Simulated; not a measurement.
## Data sheet: Ta (DFT)

Ta:
Space group Im-3m (No. 229); a = b = c = 3.2527 Å, α = β = γ = 90.00°

```
atom  site  symmetry       x       y       z
----  ----  --------  ------  ------  ------
Ta      2a      m-3m  0.0000  0.0000  0.0000
```
(The calculation used a cell of 1 atom; values per cell refer to that cell.)

Space group Im-3m (No. 229), bcc (W type); conventional cell a = 3.2527 Å, b = 3.2527 Å, c = 3.2527 Å, α = 90.00°, β = 90.00°, γ = 90.00°.

Method: LDA (plane waves, PAW). The cell and atoms are relaxed at this level. Other levels are named where they apply.

**Cell and energy**

```yaml
volume_per_atom: 17.21 Å³
density: 17.46 g/cm³
```

**Electronic structure**

```yaml
electronic_character: metallic (no gap)
Density of states at the Fermi level: 1.3 states/eV per atom (mean over ±0.08 eV)
```

Measured values beside these (the calculation is for a static lattice, so differences also hold thermal and zero-point effects unless the basis says static lattice):

```tsv
quantity	measured	LDA	basis and source
a (Å)	3.299	3.253	static lattice; 0 K; static lattice: zero-point anharmonic expansion removed; as given in Daniel Mejia-Rodriguez, S. B. Trickey, Physical review. B. (2018), arXiv:1807.09216
```

The LDA relaxation kept the symmetry of its start. No spin polarisation was allowed. Scalar-relativistic: spin–orbit coupling is off unless named, which matters more the heavier the elements.

Potentials: the earlier of the program's two PAW sets. The files were generated under PBE; for other functionals the program regenerates the frozen cores, and for LDA and PBEsol the local potential too.
